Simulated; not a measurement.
# PH− (doublet): wave-function methods side by side at distance P1–H2 = 2.339 Å, 6-31++G**

How much of the correlation energy of PH− (doublet) does each wave-function method recover here?

The runs use an electronic-structure code, Gaussian basis; 6-31++G**, core rule «outside noble gas», up to 5 orbitals frozen.

Plan: UHF; CCSD(T) on ROHF; CCSD(T) on UHF; BCCD(T) on ROHF; CISD; CCSDT(Q) on ROHF; CCSDT(Q) on UHF; CASSCF and MRCISD+Q, 3 electrons in 3 orbitals; CASSCF and NEVPT2, 3 electrons in 3 orbitals; CASSCF and MRCISD+Q, 7 electrons in 5 orbitals; CASSCF and NEVPT2, 7 electrons in 5 orbitals; Full CI.

20 further runs of the same task are left out: 1 for a known fault of the program, 16 that didn't finish, 3 set aside as unsound or not needed.

### 1 The system

The geometry derives from a PBE0/def2-TZVPD stationary point (not a proven minimum). One bond is set to the value named and the two fragments are kept rigid.

2 atoms, charge -1, spin multiplicity 2.

Atoms are counted from 1 here; the program's logs count them from 0.

No contacts short enough for the rule that draws bonds.

In the tables R marks a restricted open-shell determinant and U an unrestricted one; 'pair' is the active space of 3 electrons in 3 orbitals; 'valence' is the active space of 7 electrons in 5 orbitals; energies count from the table's Hartree-Fock row.

### 2 UHF

Input file in.yaml:

```yaml
crystal:
  periodic: [false, false, false]
  atoms:
    - {symbol: P, position_ang: [0.000000, 0.000000, 0.000000]}
    - {symbol: H, position_ang: [0.000000, 0.000000, 2.339000]}
basis:
  gaussian: {orbitals: "6-31++G**"}
total_charge: -1
magnetization: {spin_polarized: true, initial_magnetization: 1}
hamiltonian: {xc: hf}
output: {orbitals: {seedname: orbitals}}
```

Run with:

```console
$ dft run in.yaml --threads 1 --pin off --events-out ev --progress --plain --max-ram 2393MiB
```

The program printed:

```text
Functional definition: HF
  name "HF"
  cite "Fock, Z. Phys. 61, 126 (1930) doi:10.1007/BF01340294"
  parent pbe
  exchange = exact_x
  correlation = 0
251 factors; integrals over basis functions are off by at most 3.1e-4 eV
mean field evaluation 1: about -9282.5610 eV, gradient 9.9e0 eV
mean field evaluation 2: about -9282.5868 eV, gradient 9.8e0 eV
mean field evaluation 4: about -9283.8166 eV, gradient 1.3e0 eV
mean field evaluation 8: about -9283.9044 eV, gradient 6.9e-1 eV
mean field evaluation 16: about -9284.2628 eV, gradient 1.3e-5 eV
mean field evaluation 32: about -9284.2628 eV, gradient 2.2e-4 eV
mean field evaluation 64: about -9283.8557 eV, gradient 4.1e-1 eV
mean field evaluation 96: about -9283.9356 eV, gradient 7.9e-1 eV
mean field evaluation 128: about -9280.7415 eV, gradient 1.3e1 eV
mean field evaluation 160: about -9279.3286 eV, gradient 1.1e1 eV
mean field evaluation 192: about -9283.9555 eV, gradient 9.9e-1 eV
mean field evaluation 224: about -9278.6050 eV, gradient 1.1e1 eV
mean field evaluation 256: about -9264.9916 eV, gradient 2.2e1 eV
mean field evaluation 288: about -9273.2778 eV, gradient 1.4e1 eV
mean field -9284.26279388 eV, -341.1903645757 hartree, gradient 1.5e-5 eV, S^2 1.373543; 12 other end points of the search recorded, 0 dependent functions left out
reference -9284.26279388 eV, -341.1903645757 hartree; 9, 8 occupied and 20, 21 virtual orbitals, 251 factors
Total energy: -9284.26279388 eV, -341.1903645757 hartree
```

Wall time 0.42 s (1 thread of Arm Neoverse V2, shared host).

From the report: ⟨S²⟩ of the determinant 1.374 (pure doublet: 0.75). The determinant is far from a pure spin state, so its energy mixes those of several spin states (harmless only where they are near-degenerate, as at dissociation).

### 3 CCSD(T) on ROHF

Input file in.yaml:

```yaml
crystal:
  periodic: [false, false, false]
  atoms:
    - {symbol: P, position_ang: [0.000000, 0.000000, 0.000000]}
    - {symbol: H, position_ang: [0.000000, 0.000000, 2.339000]}
basis:
  gaussian: {orbitals: "6-31++G**"}
total_charge: -1
magnetization: {spin_polarized: false, initial_magnetization: 1}
correlation: {method: ccsd_t, electrons: outside_noble_gas}
output: {forces: true}
```

The command is unchanged.

The program printed (excerpt; [...] marks lines left out):

```text
Functional definition: HF
  name "HF"
  cite "Fock, Z. Phys. 61, 126 (1930) doi:10.1007/BF01340294"
  parent pbe
[...]
251 factors; integrals over basis functions are off by at most 3.1e-4 eV
[...]
mean field -9283.76666450 eV, -341.1721321573 hartree, gradient 7.6e-6 eV, S^2 0.750000; 10 other end points of the search recorded, 0 dependent functions left out
[...]
determinant -9283.76666450 eV, -341.1721321573 hartree, with singles and doubles -9287.30044944 eV, -341.3019963587 hartree
determinant -9282.10823346 eV, -341.1111859407 hartree, with singles and doubles -9285.02727162 eV, -341.2184586145 hartree
determinant -9282.04776472 eV, -341.1089637555 hartree, with singles and doubles -9285.38675613 eV, -341.2316694264 hartree
determinant -9280.11407936 eV, -341.0379021293 hartree, with singles and doubles -9283.43220993 eV, -341.1598411787 hartree
unrestricted determinant -9284.26279388 eV, -341.1903645757 hartree, S^2 1.3735
5 core orbitals not correlated: weight in the atoms' cores, before any rotation towards them, 1.000 or more for the frozen orbitals, at most 0.000 for the correlated occupied ones
reference -9283.76666450 eV, -341.1721321573 hartree; 4, 3 occupied and 20, 21 virtual orbitals, 251 factors
second order -2.65875966 eV of doubles, -0.05312200 eV of singles
cycle   1  -3.53370191 eV  change    8.3e-5 eV  update   2.3e-3
[...]
cycle  12  -3.53463954 eV  change    7.1e-7 eV  update   7.9e-7
perturbative correction -0.15866732 eV, -0.0058309164 hartree
[...]
Total energy: -9287.45997136 eV, -341.3078586809 hartree
Atom 0 at     0.000000     0.000000     0.000000 Å, force    -0.000000    -0.000000     1.863354 eV/Å
Atom 1 at     0.000000     0.000000     2.339000 Å, force    -0.000000     0.000000    -1.863354 eV/Å
Dipole moment:     0.000000    -0.000000    -0.375613 e Å
```

Wall time 1.5 s (1 thread of Arm Neoverse V2, shared host).

From the report: correlation -3.6933 eV; T1 0.050; largest double amplitude 0.14.

### 4 CCSD(T) on UHF

Edit in.yaml of step 3 so:

```diff
@@ -8,3 +8,3 @@
 total_charge: -1
-magnetization: {spin_polarized: false, initial_magnetization: 1}
+magnetization: {spin_polarized: true, initial_magnetization: 1}
 correlation: {method: ccsd_t, electrons: outside_noble_gas}
```

Same command.

The program printed (excerpt; [...] marks lines left out):

```text
Functional definition: HF
  name "HF"
  cite "Fock, Z. Phys. 61, 126 (1930) doi:10.1007/BF01340294"
  parent pbe
[...]
251 factors; integrals over basis functions are off by at most 3.1e-4 eV
[...]
mean field -9284.26279388 eV, -341.1903645757 hartree, gradient 2.3e-6 eV, S^2 1.373545; 27 other end points of the search recorded, 0 dependent functions left out
determinant -9284.26279388 eV, -341.1903645757 hartree, with singles and doubles -9287.26901488 eV, -341.3008411597 hartree
determinant -9283.98066096 eV, -341.1799963821 hartree, with singles and doubles -9287.20022340 eV, -341.2983131197 hartree
determinant -9283.78526394 eV, -341.1728156741 hartree, with singles and doubles -9286.56819945 eV, -341.2750866678 hartree
determinant -9283.50833661 eV, -341.1626387826 hartree, with singles and doubles -9286.36309501 eV, -341.2675492185 hartree
[...]
determinant -9283.83740210 eV, -341.1747317162 hartree, with singles and doubles -9287.29680075 eV, -341.3018622718 hartree
5 core orbitals not correlated: weight in the atoms' cores, before any rotation towards them, 1.000 or more for the frozen orbitals, at most 0.000 for the correlated occupied ones
reference -9284.26279388 eV, -341.1903645757 hartree; 4, 3 occupied and 20, 21 virtual orbitals, 251 factors
second order -2.17046761 eV of doubles, -0.00000000 eV of singles
cycle   1  -3.03684644 eV  change   -1.1e-6 eV  update   3.5e-6
[...]
cycle   6  -3.03685244 eV  change   -3.0e-8 eV  update   1.7e-7
perturbative correction -0.13918268 eV, -0.0051148691 hartree
[...]
Total energy: -9287.43882900 eV, -341.3070817136 hartree
Atom 0 at     0.000000     0.000000     0.000000 Å, force     0.000000     0.000000     1.913704 eV/Å
Atom 1 at     0.000000     0.000000     2.339000 Å, force    -0.000000     0.000000    -1.913704 eV/Å
Dipole moment:     0.000000    -0.000000    -0.400173 e Å
```

Run time: 2.5 s. Hardware: 1 thread of Arm Neoverse V2, shared host.

From the report: ⟨S²⟩ of the determinant 1.374 (pure doublet: 0.75); correlation -3.1760 eV; T1 0.085; largest double amplitude 0.17. The determinant is far from a pure spin state, so its energy mixes those of several spin states (harmless only where they are near-degenerate, as at dissociation).

### 5 BCCD(T) on ROHF

Input file in.yaml:

```yaml
crystal:
  periodic: [false, false, false]
  atoms:
    - {symbol: P, position_ang: [0.000000, 0.000000, 0.000000]}
    - {symbol: H, position_ang: [0.000000, 0.000000, 2.339000]}
basis:
  gaussian: {orbitals: "6-31++G**"}
total_charge: -1
magnetization: {spin_polarized: false, initial_magnetization: 1}
correlation: {method: bccd_t, electrons: outside_noble_gas}
```

The command is unchanged.

The program printed (excerpt; [...] marks lines left out):

```text
Functional definition: HF
  name "HF"
  cite "Fock, Z. Phys. 61, 126 (1930) doi:10.1007/BF01340294"
  parent pbe
[...]
251 factors; integrals over basis functions are off by at most 3.1e-4 eV
[...]
mean field -9283.76666450 eV, -341.1721321573 hartree, gradient 7.6e-6 eV, S^2 0.750000; 10 other end points of the search recorded, 0 dependent functions left out
[...]
determinant -9283.76666450 eV, -341.1721321573 hartree, with singles and doubles -9287.30044944 eV, -341.3019963587 hartree
determinant -9282.10823346 eV, -341.1111859407 hartree, with singles and doubles -9285.02727162 eV, -341.2184586145 hartree
determinant -9282.04776472 eV, -341.1089637555 hartree, with singles and doubles -9285.38675613 eV, -341.2316694264 hartree
determinant -9280.11407936 eV, -341.0379021293 hartree, with singles and doubles -9283.43220993 eV, -341.1598411787 hartree
unrestricted determinant -9284.26279388 eV, -341.1903645757 hartree, S^2 1.3735
5 core orbitals not correlated: weight in the atoms' cores, before any rotation towards them, 1.000 or more for the frozen orbitals, at most 0.000 for the correlated occupied ones
reference -9283.76666450 eV, -341.1721321573 hartree; 4, 3 occupied and 20, 21 virtual orbitals, 251 factors
second order -2.65875966 eV of doubles, -0.05312200 eV of singles
cycle   1  -3.53405188 eV  change   -2.7e-4 eV  update   2.9e-2
[...]
cycle  13  -3.53125670 eV  change   -8.8e-7 eV  update   5.0e-6
perturbative correction -0.15841439 eV, -0.0058216214 hartree
Total energy: -9287.45633559 eV, -341.3077250687 hartree
```

It took 1.5 s on 1 thread of Arm Neoverse V2, shared host.

From the report: correlation -3.6897 eV; largest double amplitude 0.14.

### 6 CISD

Edit in.yaml of step 5 so:

```diff
@@ -9,2 +9,2 @@
 magnetization: {spin_polarized: false, initial_magnetization: 1}
-correlation: {method: bccd_t, electrons: outside_noble_gas}
+correlation: {active_space: {ras: {orbitals: [3, 1, 20], electrons: 7, max_holes: 2, max_particles: 2}, fixed_orbitals: true}}
```

The command is unchanged.

The program printed:

```text
Functional definition: HF
  name "HF"
  cite "Fock, Z. Phys. 61, 126 (1930) doi:10.1007/BF01340294"
  parent pbe
  exchange = exact_x
  correlation = 0
251 factors; integrals over basis functions are off by at most 3.1e-4 eV
mean field evaluation 1: about -9282.3802 eV, gradient 1.3e1 eV
mean field evaluation 2: about -9282.4079 eV, gradient 1.3e1 eV
mean field evaluation 4: about -9283.7347 eV, gradient 1.3e0 eV
mean field evaluation 8: about -9283.7663 eV, gradient 1.2e-1 eV
mean field evaluation 16: about -9283.6757 eV, gradient 2.6e0 eV
mean field evaluation 32: about -9280.6557 eV, gradient 1.5e1 eV
mean field evaluation 64: about -9282.1101 eV, gradient 5.1e-1 eV
mean field evaluation 96: about -9276.8916 eV, gradient 9.9e0 eV
mean field -9283.76666450 eV, -341.1721321573 hartree, gradient 7.6e-6 eV, S^2 0.750000; 9 other end points of the search recorded, 0 dependent functions left out
reference -9283.76666450 eV, -341.1721321573 hartree; 9, 8 occupied and 20, 21 virtual orbitals, 251 factors
state -9287.09364923 eV, -341.2943965912 hartree
Total energy: -9287.09364923 eV, -341.2943965912 hartree
```

It took 0.69 s on 1 thread of Arm Neoverse V2, shared host.

From the report: 2,835 determinants.

### 7 CCSDT(Q) on ROHF

Edit in.yaml of step 6 so:

```diff
@@ -9,2 +9,2 @@
 magnetization: {spin_polarized: false, initial_magnetization: 1}
-correlation: {active_space: {ras: {orbitals: [3, 1, 20], electrons: 7, max_holes: 2, max_particles: 2}, fixed_orbitals: true}}
+correlation: {method: ccsdt_q, electrons: outside_noble_gas}
```

Same command.

The program printed (excerpt; [...] marks lines left out):

```text
Functional definition: HF
  name "HF"
  cite "Fock, Z. Phys. 61, 126 (1930) doi:10.1007/BF01340294"
  parent pbe
[...]
421 factors; integrals over basis functions are off by at most 2.3e-7 eV
[...]
mean field -9283.76667837 eV, -341.1721326671 hartree, gradient 7.5e-6 eV, S^2 0.750000; 10 other end points of the search recorded, 0 dependent functions left out
[...]
determinant -9283.76667837 eV, -341.1721326671 hartree, with singles and doubles -9287.30047756 eV, -341.3019973920 hartree
determinant -9282.10825929 eV, -341.1111868901 hartree, with singles and doubles -9285.02731130 eV, -341.2184600727 hartree
determinant -9282.04780641 eV, -341.1089652875 hartree, with singles and doubles -9285.38680897 eV, -341.2316713683 hartree
determinant -9280.11410429 eV, -341.0379030454 hartree, with singles and doubles -9283.43225926 eV, -341.1598429914 hartree
unrestricted determinant -9284.26280758 eV, -341.1903650790 hartree, S^2 1.3735
5 core orbitals not correlated: weight in the atoms' cores, before any rotation towards them, 1.000 or more for the frozen orbitals, at most 0.000 for the correlated occupied ones
reference -9283.76667837 eV, -341.1721326671 hartree; 4, 3 occupied and 20, 21 virtual orbitals, 421 factors
second order -2.65879862 eV of doubles, -0.05312214 eV of singles
cycle   1  -3.17210488 eV  change   -4.6e-1 eV  update   9.7e-2
[...]
cycle  22  -3.73120073 eV  change    4.2e-7 eV  update   5.0e-7
perturbative correction -0.00750898 eV, -0.0002759500 hartree
Total energy: -9287.50538808 eV, -341.3095277147 hartree
```

It took 4.7 s on 1 thread of Arm Neoverse V2, shared host.

From the report: correlation -3.7387 eV; T1 0.052; largest double amplitude 0.16.

### 8 CCSDT(Q) on UHF

Edit in.yaml of step 7 so:

```diff
@@ -8,3 +8,3 @@
 total_charge: -1
-magnetization: {spin_polarized: false, initial_magnetization: 1}
+magnetization: {spin_polarized: true, initial_magnetization: 1}
 correlation: {method: ccsdt_q, electrons: outside_noble_gas}
```

Launched as before.

The program printed (excerpt; [...] marks lines left out):

```text
Functional definition: HF
  name "HF"
  cite "Fock, Z. Phys. 61, 126 (1930) doi:10.1007/BF01340294"
  parent pbe
[...]
421 factors; integrals over basis functions are off by at most 2.3e-7 eV
[...]
mean field -9284.26280758 eV, -341.1903650790 hartree, gradient 2.5e-6 eV, S^2 1.373544; 29 other end points of the search recorded, 0 dependent functions left out
determinant -9284.26280758 eV, -341.1903650790 hartree, with singles and doubles -9287.26903772 eV, -341.3008419992 hartree
determinant -9283.98068593 eV, -341.1799972999 hartree, with singles and doubles -9287.20024748 eV, -341.2983140046 hartree
determinant -9283.78529508 eV, -341.1728168184 hartree, with singles and doubles -9286.56824380 eV, -341.2750882975 hartree
determinant -9283.50838098 eV, -341.1626404130 hartree, with singles and doubles -9286.36314829 eV, -341.2675511765 hartree
[...]
determinant -9283.98068593 eV, -341.1799972999 hartree, with singles and doubles -9287.24979555 eV, -341.3001348625 hartree
determinant -9283.83741758 eV, -341.1747322852 hartree, with singles and doubles -9287.29262126 eV, -341.3017086781 hartree
determinant -9283.83741758 eV, -341.1747322852 hartree, with singles and doubles -9287.29683035 eV, -341.3018633595 hartree
5 core orbitals not correlated: weight in the atoms' cores, before any rotation towards them, 1.000 or more for the frozen orbitals, at most 0.000 for the correlated occupied ones
reference -9284.26280758 eV, -341.1903650790 hartree; 4, 3 occupied and 20, 21 virtual orbitals, 421 factors
second order -2.17049262 eV of doubles, -0.00000000 eV of singles
cycle   1  -2.55275524 eV  change   -3.8e-1 eV  update   7.2e-2
[...]
cycle  28  -3.23556963 eV  change    1.3e-7 eV  update   1.3e-7
perturbative correction -0.00950638 eV, -0.0003493529 hartree
Total energy: -9287.50788358 eV, -341.3096194228 hartree
```

Wall time 6 s (1 thread of Arm Neoverse V2, shared host).

From the report: ⟨S²⟩ of the determinant 1.374 (pure doublet: 0.75); correlation -3.2451 eV; T1 0.102; largest double amplitude 0.21. The determinant is far from a pure spin state, so its energy mixes those of several spin states (harmless only where they are near-degenerate, as at dissociation).

### 9 CASSCF and MRCISD+Q, 3 electrons in 3 orbitals

Input file in.yaml:

```yaml
crystal:
  periodic: [false, false, false]
  atoms:
    - {symbol: P, position_ang: [0.000000, 0.000000, 0.000000]}
    - {symbol: H, position_ang: [0.000000, 0.000000, 2.339000]}
basis:
  gaussian: {orbitals: "6-31++G**"}
total_charge: -1
magnetization: {spin_polarized: false, initial_magnetization: 1}
correlation: {method: fic_mrcisd_q, electrons: outside_noble_gas, active_space: {window: {electrons: 3, orbitals: 3}}}
```

Same command.

The program printed (excerpt; [...] marks lines left out):

```text
Functional definition: HF
  name "HF"
  cite "Fock, Z. Phys. 61, 126 (1930) doi:10.1007/BF01340294"
  parent pbe
[...]
251 factors; integrals over basis functions are off by at most 3.1e-4 eV
[...]
mean field -9283.76666450 eV, -341.1721321573 hartree, gradient 7.6e-6 eV, S^2 0.750000; 9 other end points of the search recorded, 0 dependent functions left out
reference -9283.76666450 eV, -341.1721321573 hartree; 9, 8 occupied and 20, 21 virtual orbitals, 251 factors
state -9284.80665518 eV, -341.2103511098 hartree
contracted CI cycle   1: correlation 0.00000000 eV, 0.0000000000 hartree, residual 1.12e1 eV
contracted CI cycle   2: correlation -2.43771660 eV, -0.0895844325 hartree, residual 1.67e0 eV
contracted CI cycle   3: correlation -2.50875415 eV, -0.0921950147 hartree, residual 4.85e-1 eV
contracted CI cycle   4: correlation -2.51564128 eV, -0.0924481119 hartree, residual 1.96e-1 eV
contracted CI cycle   5: correlation -2.51691794 eV, -0.0924950283 hartree, residual 9.90e-2 eV
contracted CI cycle   6: correlation -2.51724475 eV, -0.0925070384 hartree, residual 6.08e-2 eV
contracted CI cycle   7: correlation -2.51737399 eV, -0.0925117878 hartree, residual 3.17e-2 eV
contracted CI cycle   8: correlation -2.51740090 eV, -0.0925127767 hartree, residual 9.88e-3 eV
contracted CI cycle   9: correlation -2.51740351 eV, -0.0925128726 hartree, residual 3.37e-3 eV
contracted CI cycle  10: correlation -2.51740384 eV, -0.0925128847 hartree, residual 1.24e-3 eV
contracted CI cycle  11: correlation -2.51740387 eV, -0.0925128860 hartree, residual 4.18e-4 eV
state -9284.80665518 eV, -341.2103511098 hartree; corrected -9287.48933889 eV, -341.3089379178 hartree
Total energy: -9287.48933889 eV, -341.3089379178 hartree
```

Run time: 0.75 s. Hardware: 1 thread of Arm Neoverse V2, shared host.

From the report: 5 determinants; active occupations 1.81, 1.00, 0.19.

### 10 CASSCF and NEVPT2, 3 electrons in 3 orbitals

Edit in.yaml of step 9 so:

```diff
@@ -9,2 +9,2 @@
 magnetization: {spin_polarized: false, initial_magnetization: 1}
-correlation: {method: fic_mrcisd_q, electrons: outside_noble_gas, active_space: {window: {electrons: 3, orbitals: 3}}}
+correlation: {method: sc_nevpt2, electrons: outside_noble_gas, active_space: {window: {electrons: 3, orbitals: 3}}}
```

The command is unchanged.

The program printed (excerpt; [...] marks lines left out):

```text
Functional definition: HF
  name "HF"
  cite "Fock, Z. Phys. 61, 126 (1930) doi:10.1007/BF01340294"
  parent pbe
[...]
251 factors; integrals over basis functions are off by at most 3.1e-4 eV
[...]
mean field -9283.76666450 eV, -341.1721321573 hartree, gradient 7.6e-6 eV, S^2 0.750000; 9 other end points of the search recorded, 0 dependent functions left out
reference -9283.76666450 eV, -341.1721321573 hartree; 9, 8 occupied and 20, 21 virtual orbitals, 251 factors
state -9284.80665518 eV, -341.2103511098 hartree
state -9284.80665518 eV, -341.2103511098 hartree; corrected -9286.93497325 eV, -341.2885653563 hartree
Total energy: -9286.93497325 eV, -341.2885653563 hartree
```

Wall time 0.51 s (1 thread of Arm Neoverse V2, shared host).

From the report: 5 determinants; active occupations 1.81, 1.00, 0.19.

(Continued in part 2 of 2.)
